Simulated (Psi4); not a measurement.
# A workflow on N2O (nitrous oxide), part 1 of 2

Wanted: a geometry optimisation (wB97X-D/cc-pVDZ), then the harmonic vibrations, then the energy (CCSD(T)/cc-pVTZ) of N2O (nitrous oxide). 

Program for the calculation: Psi4 1.11.

**What was measured.**

From NIST CCCBDB, for the gas: dipole moment 0.17 D.

How close the calculation comes is told below.

## 1. The molecule

The species is N2O (3 atoms), meant as a singlet with charge 0. SMILES: `N#[N+][O-]`. All atoms were displaced at random from a relaxed shape. The run starts from this shape.

Bond lengths: N1–N2 1.087 Å, N2–O3 1.206 Å. Angles: N1–N2–O3 166.8°.

## 2. A geometry optimisation at wB97X-D/cc-pVDZ (density fitting) (run 1)

The input, n2o.dat:

```
memory 1600 MB

molecule {
  0 1
  N     -0.499606     1.034415    -0.193154
  N     -0.010925     0.096935     0.059696
  O      0.476452    -1.005560     0.076582
  symmetry c1
}

set geom_maxiter 60

energy_value, wavefunction = optimize("wb97x-d/cc-pVDZ", return_wfn=True)
```

Started as:

```
psi4 n2o.dat n2o.out -n 1
```

n2o.out:

```text
Psi4 1.11 release

gradient() will perform analytic gradient computation.

   => Loading Basis Set <=

    Name: CC-PVDZ
    Role: ORBITAL
    Keyword: BASIS

   => WB97X-D: Empirical Dispersion <=

    Chai and Head-Gordon Dispersion Correction

        s6 =       1.000000

         ---------------------------------------------------------
                                   SCF
                              RKS Reference
                        1 Threads,   1525 MiB Core
         ---------------------------------------------------------

  ==> Geometry <==

    Molecular point group: c1
    Full point group: Cs

    Geometry (in Angstrom), charge = 0, multiplicity = 1:

       Center              X                  Y                   Z               Mass
    ------------   -----------------  -----------------  -----------------  -----------------
         N           -1.157255297035     0.185641463973    -0.000000000000    14.003074004430
         N           -0.102515737341    -0.077294752391    -0.000000000000    14.003074004430
         O            1.102892228097    -0.094854336925     0.000000000000    15.994914619570

  Running in c1 symmetry.

  Rotational constants: A =    103.31158  B =      0.43332  C =      0.43151 [cm^-1]
  Rotational constants: A = 3097203.10570  B =  12990.62005  C =  12936.36099 [MHz]
  Nuclear repulsion =   61.447146482389087

  Charge       = 0
  Multiplicity = 1
  Electrons    = 22
  Nalpha       = 11
  Nbeta        = 11

  ==> Algorithm <==

  SCF Algorithm Type is DF.
  DIIS enabled.
  MOM disabled.
  Fractional occupation disabled.
  Guess Type is SAD.
  Energy threshold   = 1.00e-08
  Density threshold  = 1.00e-08
  Integral threshold = 1.00e-12

  ==> Primary Basis <==

  Basis Set: CC-PVDZ
    Blend: CC-PVDZ
    Number of shells: 18
    Number of basis functions: 42
    Number of Cartesian functions: 45
    Spherical Harmonics?: true
    Max angular momentum: 2

  ==> DFT Potential <==

   => LibXC <=

    Version 7.1.2

   => Composite Functional: WB97X-D <=

    wB97X-D Hyb-GGA Exchange-Correlation Functional

    Deriv               =              1
    GGA                 =           TRUE
    Meta                =          FALSE

    Exchange Hybrid     =           TRUE
    MP2 Hybrid          =          FALSE

   => Exchange-Correlation Functionals <=

    1.0000   wB97X-D range-separated functional

   => Exact (HF) Exchange <=

    0.7780            HF,LR [omega = 0.2000]
    0.2220               HF

   => LibXC Density Thresholds  <==

    XC_HYB_GGA_XC_WB97X_D:  1.00E-14

   => Molecular Quadrature <=

    Radial Scheme          =       TREUTLER
    Pruning Scheme         =           NONE
    Nuclear Scheme         =       TREUTLER

    Blocking Scheme        =         OCTREE
    BS radius alpha        =              1
    Pruning alpha          =              1
    Radial Points          =             75
    Spherical Points       =            302
    Total Points           =          62858
    Total Blocks           =            548
    Max Points             =            255
    Max Functions          =             42
    Weights Tolerance      =       1.00E-15

   => Loading Basis Set <=

    Name: (CC-PVDZ AUX)
    Role: JKFIT
    Keyword: DF_BASIS_SCF

  ==> Integral Setup <==

  DFHelper Memory: AOs need 0.009 GiB; user supplied 1.043 GiB.
  SCF_SUBTYPE=INCORE selected. In-core MEM_DF algorithm will be used.
  Using in-core AOs.

  ==> MemDFJK: Density-Fitted J/K Matrices <==

    J tasked:                   Yes
    K tasked:                   Yes
    wK tasked:                  Yes
    Omega:                2.000E-01
    Memory [MiB]:              1068
    Algorithm:                 Core
    Schwarz Cutoff:           1E-12
    Mask sparsity (%):       0.0000
    Fitting Condition:        1E-10

   => Auxiliary Basis Set <=

  Basis Set: (CC-PVDZ AUX)
    Blend: CC-PVDZ-JKFIT
    Number of shells: 72
    Number of basis functions: 210
    Number of Cartesian functions: 243
    Spherical Harmonics?: true
    Max angular momentum: 3

  Cached 100.0% of DFT collocation blocks in 0.074 [GiB].

  Minimum eigenvalue in the overlap matrix is 2.6886604063E-03.
  Reciprocal condition number of the overlap matrix is 7.7586950335E-04.
    Using symmetric orthogonalization.

  ==> Pre-Iterations <==

  SCF Guess: Superposition of Atomic Densities via on-the-fly atomic UHF (no occupation information).

   -------------------------
    Irrep   Nso     Nmo
   -------------------------
     A         42      42
   -------------------------
    Total      42      42
   -------------------------

  ==> Iterations <==

                           Total Energy        Delta E     RMS |[F,P]|

   @DF-RKS iter SAD:  -184.22808748909296   -1.84228e+02   0.00000e+00
[... 2 lines left out ...]
   @DF-RKS iter   3:  -184.60317289263406   -1.33355e-01   1.12805e-03 ADIIS/DIIS
[... 2 lines left out ...]
   @DF-RKS iter   6:  -184.60405696108572   -1.75955e-05   2.65921e-05 DIIS
[... 2 lines left out ...]
   @DF-RKS iter   9:  -184.60405768608177   -1.14466e-09   1.47093e-07 DIIS
[... 2 lines left out ...]
   @DF-RKS iter  12:  -184.60405768617653   -7.67386e-13   3.17501e-09 DIIS
[... 32 lines left out ...]
  @DF-RKS Final Energy:  -184.60405768617653
[... 5 lines left out ...]
    Two-Electron Energy =                 141.9504573087348263
[... 2 lines left out ...]
    VV10 Nonlocal Energy =                  0.0000000000000000
[... 16 lines left out ...]
 Dipole Y            :         -0.0633015           -0.0007705           -0.0640720
[... 173 lines left out ...]
    Weights Tolerance      =       1.00E-15
[... 42 lines left out ...]
   @DF-RKS iter   1:  -184.60933103586294   -4.36046e-02   2.07494e-03 ADIIS/DIIS
[... 2 lines left out ...]
   @DF-RKS iter   4:  -184.61270200217777   -7.46850e-05   1.84342e-04 ADIIS/DIIS
[... 2 lines left out ...]
   @DF-RKS iter   7:  -184.61272727352323   -4.65378e-08   1.45449e-06 DIIS
[... 2 lines left out ...]
   @DF-RKS iter  10:  -184.61272727920095   -1.71951e-11   1.96490e-08 DIIS
[... 8 lines left out ...]
    Final Occupation by Irrep:
[... 10 lines left out ...]
    One-Electron Energy =                -371.0649112633357163
[... 2 lines left out ...]
    Empirical Dispersion Energy =          -0.0000510054000693
[... 16 lines left out ...]
 Dipole X            :         -0.0849667            0.0090048           -0.0759619
[... 42 lines left out ...]
    Weights Tolerance      =       1.00E-15
[... 48 lines left out ...]
	   Step    Total Energy     Delta E     Max Force     RMS Force      Max Disp      RMS Disp   ~
[... 85 lines left out ...]
                           Total Energy        Delta E     RMS |[F,P]|
[... 3 lines left out ...]
   @DF-RKS iter   2:  -183.20394322368102   -1.99227e-02   4.50755e-02 ADIIS/DIIS
[... 2 lines left out ...]
   @DF-RKS iter   5:  -184.61103933807772   -4.35041e-02   1.87071e-03 ADIIS/DIIS
[... 2 lines left out ...]
   @DF-RKS iter   8:  -184.61350076373225   -1.28167e-05   1.58665e-05 DIIS
[... 2 lines left out ...]
   @DF-RKS iter  11:  -184.61350191353918   -8.16954e-10   2.64634e-07 DIIS
[... 2 lines left out ...]
  Energy and wave function converged.
[... 16 lines left out ...]
    Nuclear Repulsion Energy =             60.9007738473352447
[... 2 lines left out ...]
    DFT Exchange-Correlation Energy =     -15.6361901972132564
[... 2 lines left out ...]
    Total Energy =                       -184.6135019135926427
[... 16 lines left out ...]
 Dipole Z            :          0.0000000           -0.0000000            0.0000000
[... 84 lines left out ...]
	Measures of convergence in internal coordinates in au.
[... 70 lines left out ...]
    Weights Tolerance      =       1.00E-15
[... 22 lines left out ...]
   @DF-RKS iter   1:  -183.21748534043883   -2.62511e+00   4.34926e-02 ADIIS/DIIS
[... 2 lines left out ...]
   @DF-RKS iter   4:  -184.57829818916079   -5.75731e-03   7.10869e-03 ADIIS/DIIS
[... 2 lines left out ...]
   @DF-RKS iter   7:  -184.61352855688853   -8.04910e-05   5.59582e-05 DIIS
[... 2 lines left out ...]
   @DF-RKS iter  10:  -184.61354028160085   -6.97131e-08   6.40068e-07 DIIS
[... 2 lines left out ...]
   @DF-RKS iter  13:  -184.61354028244691   -1.39266e-12   6.34866e-09 DIIS
[... 13 lines left out ...]
  @DF-RKS Final Energy:  -184.61354028244691
[... 5 lines left out ...]
    Two-Electron Energy =                 141.3982037212536795
[... 2 lines left out ...]
    VV10 Nonlocal Energy =                  0.0000000000000000
[... 16 lines left out ...]
 Dipole Y            :          0.0000000            0.0000000            0.0000000
[... 83 lines left out ...]
	                                 ==> Convergence Check <==
[... 8 lines left out ...]
	  Convergence Criteria     1.00e-06 *    3.00e-04 *             o    1.20e-03 *             o
[... 91 lines left out ...]
   @DF-RKS iter   0:  -184.61310595628535   -1.84613e+02   4.07711e-05
[... 2 lines left out ...]
   @DF-RKS iter   3:  -184.61354068632491   -6.68474e-07   3.39199e-06 DIIS
[... 2 lines left out ...]
   @DF-RKS iter   6:  -184.61354069402429   -3.70335e-11   3.91334e-08 DIIS
[... 2 lines left out ...]
  Energy and wave function converged.
[... 1 line left out ...]
  ==> Post-Iterations <==

   Electrons on quadrature grid:
      Ntotal   =   21.9999996638 ; deviation = -3.362e-07

    Orbital Energies [Eh]
    ---------------------

    Doubly Occupied:

       1A    -19.361387     2A    -14.681970     3A    -14.547295
       4A     -1.353617     5A     -1.190641     6A     -0.692746
       7A     -0.656997     8A     -0.656997     9A     -0.564314
      10A     -0.420684    11A     -0.420684

    Virtual:

      12A      0.067119    13A      0.067119    14A      0.232376
      15A      0.518476    16A      0.712151    17A      0.712151
      18A      0.735063    19A      0.832648    20A      0.861002
[... 6 lines of this table left out ...]
      39A      3.271554    40A      3.416024    41A      3.416024
      42A      3.763732

    Final Occupation by Irrep:
              A
    DOCC [    11 ]
    NA   [    11 ]
    NB   [    11 ]

  @DF-RKS Final Energy:  -184.61354069402569

   => Energetics <=

    Nuclear Repulsion Energy =             60.9167770424156174
    One-Electron Energy =                -371.2840989325538885
    Two-Electron Energy =                 141.3897740516480894
    DFT Exchange-Correlation Energy =     -15.6359422470241061
    Empirical Dispersion Energy =          -0.0000506085113906
    VV10 Nonlocal Energy =                  0.0000000000000000
    Total Energy =                       -184.6135406940256871

Computation Completed

Properties will be evaluated at   0.000000,   0.000000,   0.000000 [a0]

Properties computed using the SCF density matrix

 Multipole Moments:

 ------------------------------------------------------------------------------------
     Multipole            Electronic (a.u.)      Nuclear  (a.u.)        Total (a.u.)
 ------------------------------------------------------------------------------------

 L = 1.  Multiply by 2.5417464519 to convert [e a0] to [Debye]
 Dipole X            :          0.0000517           -0.0000009            0.0000508
 Dipole Y            :          0.0000000           -0.0000000            0.0000000
 Dipole Z            :          0.0422039           -0.0090220            0.0331819
 Magnitude           :                                                    0.0331819

 ------------------------------------------------------------------------------------

	total time  =          1 seconds =       0.02 minutes

         ------------------------------------------------------------
                                   SCF GRAD
         ------------------------------------------------------------

  ==> Geometry <==

    Molecular point group: c1
    Full point group: C1v

    Geometry (in Angstrom), charge = 0, multiplicity = 1:

       Center              X                  Y                   Z               Mass
    ------------   -----------------  -----------------  -----------------  -----------------
         N            0.000060604743     0.000000012007     1.198149467712    14.003074004430
         N            0.000060604743     0.000000001276     0.070562779100    14.003074004430
         O           -0.000106115314    -0.000000011629    -1.110719994760    15.994914619570

  Nuclear repulsion =   60.916777042415617

   => Molecular Quadrature <=

    Radial Scheme          =       TREUTLER
    Pruning Scheme         =           NONE
    Nuclear Scheme         =       TREUTLER

    Blocking Scheme        =         OCTREE
    BS radius alpha        =              1
    Pruning alpha          =              1
    Radial Points          =             75
    Spherical Points       =            302
    Total Points           =          62894
    Total Blocks           =            528
    Max Points             =            256
    Max Functions          =             42
    Weights Tolerance      =       1.00E-15

  -Total Gradient:
     Atom            X                  Y                   Z
    ------   -----------------  -----------------  -----------------
       1       -0.000010949462    -0.000000000114    -0.000392629964
       2        0.000021480162     0.000000000216     0.000043058549
       3       -0.000010525651    -0.000000000106    -0.000127515609

	total time  =          0 seconds =       0.00 minutes

    			-----------------------------------------

    			 OPTKING 3.0: for geometry optimizations

    			        with contributions from

    			-----------------------------------------

	                            ===> Fragment 1 <==

	 Z (Atomic Numbers)          Masses                          Geom
	       7.000000            14.003074          0.00011453  0.00000002  2.26417435
	       7.000000            14.003074          0.00011453  0.00000000  0.13334433
	       8.000000            15.994915         -0.00020053 -0.00000002 -2.09895659

	 - Coordinate -           - BOHR/RAD -       - ANG/DEG -
	 R(1,2)           =         2.130830           1.127587
	 R(2,3)           =         2.232301           1.181283
	 L(1,2,3)         =         3.141452         179.991914
	 l(1,2,3)         =         3.141593         180.000000

	        --- Internal Coordinate Step in ANG or DEG, aJ/ANG or AJ/DEG ---
	-------------------------------------------------------------------------------
	           Coordinate      Previous         Force          Change          New
	           ----------      --------        ------          ------        ------
	               R(1,2)       1.12759        0.00192        0.00009       1.12768
	               R(2,3)       1.18128        0.00026        0.00001       1.18129
	             L(1,2,3)     179.99191        0.00000        0.00681     179.99872
	             l(1,2,3)     180.00000        0.00000        0.00000     180.00000
	-------------------------------------------------------------------------------

	                                 ==> Convergence Check <==

	Measures of convergence in internal coordinates in au.

	Criteria marked as inactive (o), active & met (*), and active & unmet ( ).

	----------------------------------------------------------------------------------------------
	   Step    Total Energy     Delta E     Max Force     RMS Force      Max Disp      RMS Disp
	----------------------------------------------------------------------------------------------
	  Convergence Criteria     1.00e-06 *    3.00e-04 *             o    1.20e-03 *             o
	----------------------------------------------------------------------------------------------
	     4    -184.61354069   -4.12e-07 *    2.34e-04 *    1.18e-04 o    1.70e-04 *    1.04e-04 o  ~
	----------------------------------------------------------------------------------------------

Next Geometry in Ang
	Fragment 1 (Ang)

	    N   0.0000839952   0.0000000128   1.1982112377
	    N   0.0000148918  -0.0000000002   0.0705345945
	    O  -0.0000837928  -0.0000000109  -1.1107535801

    Final optimized geometry and variables:
    Molecular point group: c1
    Full point group: C1v

    Geometry (in Angstrom), charge = 0, multiplicity = 1:

    N            0.000060604743     0.000000012007     1.198149467712
    N            0.000060604743     0.000000001276     0.070562779100
    O           -0.000106115314    -0.000000011629    -1.110719994760

    Psi4 run time: 0:00:09.18

[set-up sections that repeat, and orbital energies of the middle runs, are left out above]
```

The script printed:

```text
Optimizer: Optimization complete!
```

It took 10 s on 1 thread of INTEL XEON PLATINUM 8581C at 2.30GHz (Emerald Rapids), shared host; peak memory 0.32 GiB.

The path in brief:

| step | energy from the first frame kept (eV) | largest force (eV/Å) |
| --- | --- | --- |
| 0 | 0.0000 | 7.4601 |
| 1 | -0.2359 | 1.8980 |
| 2 | -0.2570 | 0.5545 |
| 3 | -0.2580 | 0.0697 |
| 4 | -0.2580 | 0.0202 |

After the run. Bond lengths: N1–N2 1.128 Å, N2–O3 1.181 Å. Angles: N1–N2–O3 180.0°.

(Continued in part 2 of 2.)
